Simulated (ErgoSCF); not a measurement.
# NCO (nco radical) at UHF/pcseg-0

Wanted: the energy of NCO (nco radical). 

Program for the calculation: ErgoSCF 3.8.

1 further run of the same task is left out (it didn't finish).

### 1 The system as given

NCO has 3 atoms, charge 0, and is taken as a doublet. As SMILES, `[N]=C=O`. The coordinates come from a PBE0-D4/def2-TZVP relaxation.

Bond lengths: N1–C2 1.222 Å, C2–O3 1.171 Å. Angles: N1–C2–O3 180.0°.

### 2 A single-point energy at UHF/pcseg-0

File job.ego:

```
# CNO, HF
set_nthreads(1)
molecule_inline Angstrom
N  0.968200 0.423100 0.579200
C  -0.013800 -0.006000 -0.008300
O  -0.954400 -0.417100 -0.571000
EOF
spin_polarization = 1
scf.max_number_of_iterations = 70
charge = 0
basis = "pcseg-0"
tmpdir = "."
scf.use_diagonalization = 1
scf.output_mulliken_pop = 1
run "HF"
```

The basis set pcseg-0 is read from a file made from the Basis Set Exchange's data (not shown).

Launch:

```bash
$ ergo < job.ego
```

**Question.** What will come out? Wanted: total energy; dipole moment; ⟨S²⟩.

Computed results:

At UHF/pcseg-0:

| quantity | value |
| --- | --- |
| total energy | -166.61120 Eh |
| dipole moment | 0.92 D |
| ⟨S²⟩ | 0.878 |

In words: ⟨S²⟩ is 0.88 where a pure doublet has 0.75: the reference is spin-contaminated. Mulliken charges run from -0.48 on O3 to +0.81 on C2; they depend strongly on the basis. Experiment gives 0.64 D for the dipole moment (NIST CCCBDB), so the computed value is 0.28 D (44 %) too high.

**Sources of the measured values.**

NIST CCCBDB quotes, for the gas: dipole moment 0.64 D.

A run of the ErgoSCF calculation behind this (3 atoms in its input) took 1.8 s (wall time) on one thread of Arm Neoverse V1. The host was shared with other jobs.
